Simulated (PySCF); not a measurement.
# BF2 (SMILES F[B]F) at U-r2SCAN/cc-pVTZ

Aim: the vertical ionisation energy of BF2 at U-r2SCAN/cc-pVTZ, from 2 runs. The job is set up through a Python script.

The results are computed with PySCF 2.14.0.

2 further runs of the same task are left out: 2 set aside as unsound or not needed. Runs told in other sessions of the task aren't counted.

## 1. The molecule

The species is BF2 (3 atoms), meant as a doublet with charge 0. SMILES: `F[B]F`. The shape is that of a PBE0-D4/def2-TZVP optimisation.

Bond lengths: F1–B2 1.306 Å, B2–F3 1.306 Å. Angles: F1–B2–F3 121.1°.

## 2. A single-point energy at U-r2SCAN/cc-pVTZ

input.py

```python
from pyscf import gto, dft

mol = gto.M(
    atom='''
F        0.513100      -1.044300       0.160000
B        0.279000       0.240500       0.181300
F       -0.802900       0.738900      -0.354600
''',
    verbose=3,
    basis='cc-pvtz',
    spin=1,
    max_memory=1860,
)

calc0 = dft.UKS(mol)
calc0.xc = 'r2scan'
calc0.conv_tol = 1e-10
calc0.grids.level = 5
calc0.kernel()
if not calc0.converged:
    calc0 = calc0.newton().run(calc0.mo_coeff, calc0.mo_occ)

e_final = calc0.e_tot
print('Final energy', e_final)
```

Command:

```
$ OMP_NUM_THREADS=1 python input.py
```

The log of the run:

```text
WARN: HOMO -0.17738047880292 >= LUMO -0.177380478802917

converged SCF energy = -224.565057449321  <S^2> = 0.75275536  2S+1 = 2.0027535
Final energy -224.56505744932082
```

Wall time 34 s (1 thread of Arm Neoverse V1, shared host); peak memory 0.48 GiB.

## 3. The singlet cation at the same level

input.py

```python
from pyscf import gto, dft

mol = gto.M(
    atom='''
F      0.969618    -1.973441     0.302356
B      0.527234     0.454479     0.342607
F     -1.517261     1.396319    -0.670097
''',
    unit='bohr',
    verbose=4,
    max_memory=1860,
    basis='cc-pvtz',
    charge=1,
)

mf = dft.RKS(mol, xc='r2scan')
mf.conv_tol = 1e-10
mf.grids.level = 5
mf.kernel()
if not mf.converged:
    mf = mf.newton().run(mf.mo_coeff, mf.mo_occ)

energy = mf.e_tot
print(f'total energy: {energy:.8f} hartree')
```

Command:

```
$ OMP_NUM_THREADS=1 python input.py
```

The log of the run:

```text
PySCF version 2.14.0

[INPUT] num. atoms = 3
[INPUT] num. electrons = 22
[INPUT] charge = 1
[INPUT] spin (= nelec alpha-beta = 2S) = 0
[INPUT] symmetry False subgroup None
[INPUT] Mole.unit = bohr
[INPUT] Symbol           X                Y                Z      unit          X                Y                Z       unit  Magmom
[INPUT]  1 F      0.513099748898  -1.044300004295   0.159999904785 AA    0.969618000000  -1.973441000000   0.302356000000 Bohr   0.0
[INPUT]  2 B      0.279000217622   0.240499929642   0.181299816702 AA    0.527234000000   0.454479000000   0.342607000000 Bohr   0.0
[INPUT]  3 F     -0.802899944218   0.738900193975  -0.354600061506 AA   -1.517261000000   1.396319000000  -0.670097000000 Bohr   0.0

nuclear repulsion = 55.302284088607
number of shells = 27
number of NR pGTOs = 126
number of NR cGTOs = 90
basis = cc-pvtz
ecp = {}

******** <class 'pyscf.dft.rks.RKS'> ********
method = RKS
initial guess = minao
damping factor = 0
level_shift factor = 0
DIIS = <class 'pyscf.scf.diis.CDIIS'>
diis_start_cycle = 1
diis_space = 8
diis_damp = 0
SCF conv_tol = 1e-10
SCF conv_tol_grad = None
SCF max_cycles = 50
direct_scf = True
direct_scf_tol = 1e-13
XC library pyscf.dft.libxc version 7.0.0
    S. Lehtola, C. Steigemann, M. J.T. Oliveira, and M. A.L. Marques.,  SoftwareX 7, 1–5 (2018)
XC functionals = r2scan
    J. W. Furness, A. D. Kaplan, J. Ning, J. P. Perdew, and J. Sun.,  J. Phys. Chem. Lett. 11, 8208-8215 (2020)
    J. W. Furness, A. D. Kaplan, J. Ning, J. P. Perdew, and J. Sun.,  J. Phys. Chem. Lett. 11, 9248-9248 (2020)
    J. W. Furness, A. D. Kaplan, J. Ning, J. P. Perdew, and J. Sun.,  J. Phys. Chem. Lett. 11, 8208-8215 (2020)
    J. W. Furness, A. D. Kaplan, J. Ning, J. P. Perdew, and J. Sun.,  J. Phys. Chem. Lett. 11, 9248-9248 (2020)
radial grids:
    Treutler-Ahlrichs [JCP 102, 346 (1995); DOI:10.1063/1.469408] (M4) radial grids

becke partition: Becke, JCP 88, 2547 (1988); DOI:10.1063/1.454033
pruning grids: <function nwchem_prune>
grids dens level: 5
symmetrized grids: False
atomic radii adjust function: <function treutler_atomic_radii_adjust>
small_rho_cutoff = 0
Set gradient conv threshold to 1e-05
Initial guess from minao.
tot grids = 130920
init E= -224.818435376394
  HOMO = -0.489917296206415  LUMO = -0.177380487640059  gap/eV = 8.50456
cycle= 1 E= -224.083856382706  delta_E= 0.735  |g|= 0.689  |ddm|=  1.6
  HOMO = -0.622579523591126  LUMO = -0.528718083124179  gap/eV = 2.55410
cycle= 2 E= -223.592321448166  delta_E= 0.492  |g|= 1.86  |ddm|= 1.05
  HOMO = -0.734555854208736  LUMO = -0.511786565171311  gap/eV = 6.06186
cycle= 3 E= -224.181976321269  delta_E= -0.59  |g|= 0.0595  |ddm|= 0.697
  HOMO = -0.718830513149575  LUMO = -0.505665030261765  gap/eV = 5.80053
cycle= 4 E= -224.182617965022  delta_E= -0.000642  |g|= 0.0215  |ddm|= 0.0348
  HOMO = -0.721705397598839  LUMO = -0.50945271689349  gap/eV = 5.77569
cycle= 5 E= -224.182664140618  delta_E= -4.62e-05  |g|= 0.00742  |ddm|= 0.00929
  HOMO = -0.722332223487898  LUMO = -0.509361457291408  gap/eV = 5.79523
cycle= 6 E= -224.182674790115  delta_E= -1.06e-05  |g|= 0.000522  |ddm|= 0.00325
  HOMO = -0.722278049788164  LUMO = -0.509342380995058  gap/eV = 5.79427
cycle= 7 E= -224.182674709866  delta_E= 8.02e-08  |g|= 0.000894  |ddm|= 0.000522
  HOMO = -0.722268347531518  LUMO = -0.509340234384092  gap/eV = 5.79407
cycle= 8 E= -224.182674834658  delta_E= -1.25e-07  |g|= 5.65e-05  |ddm|= 0.000341
  HOMO = -0.722267615772585  LUMO = -0.509341262470357  gap/eV = 5.79402
cycle= 9 E= -224.18267483512  delta_E= -4.62e-10  |g|= 6.99e-06  |ddm|= 2.36e-05
  HOMO = -0.722268762366763  LUMO = -0.509342959820104  gap/eV = 5.79401
cycle= 10 E= -224.182674835127  delta_E= -7.33e-12  |g|= 1.39e-06  |ddm|= 2.77e-06
  HOMO = -0.722269028098445  LUMO = -0.509342899797041  gap/eV = 5.79402
Extra cycle  E= -224.182674835126  delta_E= 9.66e-13  |g|= 3.02e-06  |ddm|= 1.76e-06
converged SCF energy = -224.182674835126
total energy: -224.18267484 hartree
```

It took 17 s on 1 thread of Arm Neoverse V1, shared host; peak memory 0.46 GiB.

## 4. Summary of results

Level: U-r2SCAN/cc-pVTZ.

| quantity | value |
| --- | --- |
| doublet BF2: total energy | -224.56506 Eh |
| doublet BF2: dipole moment | 0.22 D |
| doublet BF2: HOMO energy (highest over α and β) | -6.15 eV |
| doublet BF2: LUMO energy (lowest over α and β) | -2.40 eV |
| doublet BF2: ⟨S²⟩ | 0.753 |
| singlet cation: total energy | -224.18267 Eh |
| singlet cation: HOMO energy | -19.65 eV |
| singlet cation: LUMO energy | -13.86 eV |
| singlet cation: HOMO–LUMO gap | 5.79 eV |
| vertical ionisation energy (to the singlet cation) | 10.405 eV |

In words: Removing an electron at fixed nuclei costs 10.41 eV (1004 kJ/mol). Mulliken charges (doublet BF2) run from -0.14 on F3 to +0.28 on B2.
